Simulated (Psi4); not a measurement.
**wB97X/aug-cc-pVDZ run of C2H2O (ethenone)**

Aim: the vertical ionisation energy of C2H2O (ethenone) at wB97X/aug-cc-pVDZ, from 2 runs. 

The results are computed with Psi4 1.11.

2 further runs of the same task are left out: 1 that didn't finish, 1 set aside as unsound or not needed.

**The experiment to reproduce.**

NIST CCCBDB quotes, for the gas: dipole moment 1.42 D.

The runs below are set against these values where they give the same quantity.

## Step 1: The molecule

C2H2O: 5 atoms, total charge 0, spin state singlet. As SMILES, `C=C=O`. Geometry: relaxed at PBE0-D4/def2-TZVP.

Bond lengths: C1–C2 1.307 Å, C2–O3 1.156 Å, C1–H4 1.080 Å, C1–H5 1.080 Å. Angles: C1–C2–O3 180.0°, C2–C1–H4 119.5°, C2–C1–H5 119.5°, H4–C1–H5 121.1°.

## Step 2: Energy and gradient at wB97X/aug-cc-pVDZ

job.py

```python
import psi4

psi4.set_memory(1600000000)
psi4.set_num_threads(1)
psi4.core.set_output_file('psi4.out', False)

m = psi4.geometry("""
0 1
C     -0.361800     0.279000    -0.270700
C      0.535300    -0.429800     0.362500
O      1.329000    -1.057000     0.922700
H     -1.204100    -0.217300    -0.729100
H     -0.248500     1.351400    -0.326800
units angstrom
symmetry c1
""")

psi4.set_options({
    'reference': 'rks',
    'puream': True,
    'e_convergence': 1e-09,
    'd_convergence': 1e-08,
    'scf_type': 'pk',
    'dft_radial_points': 99,
    'dft_spherical_points': 590,
})

E, wfn = psi4.gradient('wb97x/aug-cc-pVDZ', molecule=m, return_wfn=True)
psi4.oeprop(wfn, 'MULLIKEN_CHARGES', 'WIBERG_LOWDIN_INDICES', 'MAYER_INDICES', title='WB97X')
print('gradient / Eh bohr^-1')
print(E.np.round(6))
print(f'energy = {wfn.energy():.10f} Eh')
```

The run is started by

```sh
$ python job.py
```

psi4.out:

```text
[...]
  Running in c1 symmetry.
[...]
  Nuclear repulsion =   58.789494011643441
[...]
  Multiplicity = 1
[...]
  Nalpha       = 11
  Nbeta        = 11
[...]
    Number of basis functions: 87
[...]
   @RKS iter   1:  -152.44689942520310   -6.43408e-01   6.15253e-03 ADIIS/DIIS
[...]
   @RKS iter  11:  -152.57734104585802   -6.93490e-12   4.16424e-09 DIIS
[...]
    Orbital Energies [Eh]
    ---------------------
    Doubly Occupied:
       1A    -19.287702     2A    -10.406948     3A    -10.280430
       4A     -1.259816     5A     -0.914418     6A     -0.662357
       7A     -0.608522     8A     -0.605645     9A     -0.576350
      10A     -0.516804    11A     -0.348311
[...]
  @RKS Final Energy:  -152.57734104585802
   => Energetics <=
    Nuclear Repulsion Energy =             58.7894940116434412
    One-Electron Energy =                -322.3823137798336802
    Two-Electron Energy =                 125.1387458459193880
    DFT Exchange-Correlation Energy =     -14.1232671235872047
    Empirical Dispersion Energy =           0.0000000000000000
    VV10 Nonlocal Energy =                  0.0000000000000000
    Total Energy =                       -152.5773410458580202
[...]
 Multipole Moments:
 ------------------------------------------------------------------------------------
     Multipole            Electronic (a.u.)      Nuclear  (a.u.)        Total (a.u.)
 ------------------------------------------------------------------------------------
 L = 1.  Multiply by 2.5417464519 to convert [e a0] to [Debye]
 Dipole X            :          1.9316614           -2.3341817           -0.4025203
 Dipole Y            :         -1.5263306            1.8444125            0.3180819
 Dipole Z            :          1.3633973           -1.6474784           -0.2840811
 Magnitude           :                                                    0.5864305
[...]
  -Total Gradient:
     Atom            X                  Y                   Z
    ------   -----------------  -----------------  -----------------
       1        0.006300412415    -0.005030579423     0.004450961622
       2        0.002165540756    -0.001693670691     0.001528804208
       3       -0.010924782548     0.008625874070    -0.007711205392
       4        0.003255412741     0.002395927538     0.001716195682
       5       -0.000822766343    -0.004276859408    -0.000003248985
[...]
  Mulliken Charges: (a.u.)
   Center  Symbol    Alpha    Beta     Spin     Total
       1     C     2.62163  2.62163  0.00000  0.75674
       2     C     2.92109  2.92109  0.00000  0.15781
       3     O     4.12687  4.12687  0.00000 -0.25374
       4     H     0.66524  0.66524  0.00000 -0.33049
       5     H     0.66517  0.66517  0.00000 -0.33033
   Total alpha = 11.00000, Total beta = 11.00000, Total charge = -0.00000
  Mayer Bond Indices:
[...]
```

Standard output:

```text
gradient / Eh bohr^-1
[[ 6.3000e-03 -5.0310e-03  4.4510e-03]
 [ 2.1660e-03 -1.6940e-03  1.5290e-03]
 [-1.0925e-02  8.6260e-03 -7.7110e-03]
 [ 3.2550e-03  2.3960e-03  1.7160e-03]
 [-8.2300e-04 -4.2770e-03 -3.0000e-06]]
energy = -152.5773410459 Eh
```

Wall time 35 s (1 thread of AMD EPYC 7R43 (Zen 3), shared host); peak memory 1.1 GiB.

## Step 3: The doublet cation: the energy at U-wB97X/aug-cc-pVDZ

input.dat

```
memory 1600 MB

molecule {
  1 2
  C     -0.361800     0.279000    -0.270700
  C      0.535300    -0.429800     0.362500
  O      1.329000    -1.057000     0.922700
  H     -1.204100    -0.217300    -0.729100
  H     -0.248500     1.351400    -0.326800
  symmetry c1
  no_reorient
  no_com
}

set globals {
  basis                aug-cc-pVDZ
  reference            uks
  puream               true
  e_convergence        1e-09
  d_convergence        1e-08
  scf_type             pk
  dft_radial_points    99
  dft_spherical_points 590
  maxiter              200
}

e_tot, wfn = energy('wb97x', return_wfn=True)
oeprop(wfn, 'MULLIKEN_CHARGES', 'LOWDIN_CHARGES', 'MAYER_INDICES', title='WB97X')
print_variables()
```

The run is started by

```sh
$ psi4 -i input.dat -o output.dat -n 1
```

output.dat, cut to the lines that bear on the results:

```text
[...]
  Running in c1 symmetry.
[...]
  Nuclear repulsion =   58.789494011643441
[...]
  Multiplicity = 2
[...]
  Nalpha       = 11
  Nbeta        = 10
[...]
    Number of basis functions: 87
[...]
   @UKS iter   1:  -152.16700275875036   -3.63512e-01   3.64947e-03 DIIS/ADIIS
[...]
   @UKS iter  14:  -152.21942941662891   -5.99698e-12   8.30778e-09 DIIS
[...]
   @S^2 Observed:                7.625764134E-01
[...]
  @UKS Final Energy:  -152.21942941662891
   => Energetics <=
    Nuclear Repulsion Energy =             58.7894940116434412
    One-Electron Energy =                -315.4587864205422534
    Two-Electron Energy =                 118.4077023742364787
    DFT Exchange-Correlation Energy =     -13.9578393819665898
    Empirical Dispersion Energy =           0.0000000000000000
    VV10 Nonlocal Energy =                  0.0000000000000000
    Total Energy =                       -152.2194294166289126
[...]
 Multipole Moments:
 ------------------------------------------------------------------------------------
     Multipole            Electronic (a.u.)      Nuclear  (a.u.)        Total (a.u.)
 ------------------------------------------------------------------------------------
 L = 1.  Multiply by 2.5417464519 to convert [e a0] to [Debye]
 Dipole X            :        -19.3874856           19.3137569           -0.0737287
 Dipole Y            :         15.5915523          -15.5462099            0.0453423
 Dipole Z            :        -13.0756958           12.9947017           -0.0809941
 Magnitude           :                                                    0.1185407
[...]
  Mulliken Charges: (a.u.)
   Center  Symbol    Alpha    Beta     Spin     Total
       1     C     3.02312  2.22050  0.80262  0.75637
       2     C     2.76139  2.73774  0.02365  0.50087
       3     O     4.17214  3.86281  0.30932 -0.03495
       4     H     0.52172  0.58951 -0.06780 -0.11123
       5     H     0.52163  0.58943 -0.06779 -0.11106
   Total alpha = 11.00000, Total beta = 10.00000, Total charge =  1.00000
  Lowdin Charges: (a.u.)
   Center  Symbol    Alpha    Beta     Spin     Total
       1     C     3.04614  2.52208  0.52406  0.43179
[...]
```

It took 33 s on 1 thread of AMD EPYC 7R43 (Zen 3), shared host; peak memory 1.1 GiB.

## Step 4: Results

Level: wB97X/aug-cc-pVDZ.

| quantity | value |
| --- | --- |
| singlet C2H2O: total energy | -152.57734 Eh |
| singlet C2H2O: dipole moment | 1.49 D |
| singlet C2H2O: HOMO energy | -9.48 eV |
| singlet C2H2O: LUMO energy | 1.17 eV |
| singlet C2H2O: HOMO–LUMO gap | 10.65 eV |
| singlet C2H2O: largest force on an atom | 0.818 eV/Å |
| doublet cation: total energy | -152.21943 Eh |
| doublet cation: HOMO energy (highest over α and β) | -18.99 eV |
| doublet cation: LUMO energy (lowest over α and β) | -10.03 eV |
| doublet cation: ⟨S²⟩ | 0.763 |
| vertical ionisation energy (to the doublet cation) | 9.739 eV |

What this shows: The vertical ionisation energy comes to 9.74 eV (940 kJ/mol). The largest force (singlet C2H2O) is 0.82 eV/Å: the shape isn't a stationary point for this species at this level. The negative HOMO energy of the first species, 9.48 eV, lies 0.26 eV below that difference. Mulliken charges (singlet C2H2O) run from -0.33 on H4 to +0.76 on C1; in a basis this large or diffuse they mean little. At wB97X/aug-cc-pVDZ: Experiment gives 1.42 D for the dipole moment (NIST CCCBDB), so the computed value is 0.07 D (5 %) too high. Mulliken charges (doublet cation) run from -0.11 on H4 to +0.76 on C1; in a basis this large or diffuse they mean little.
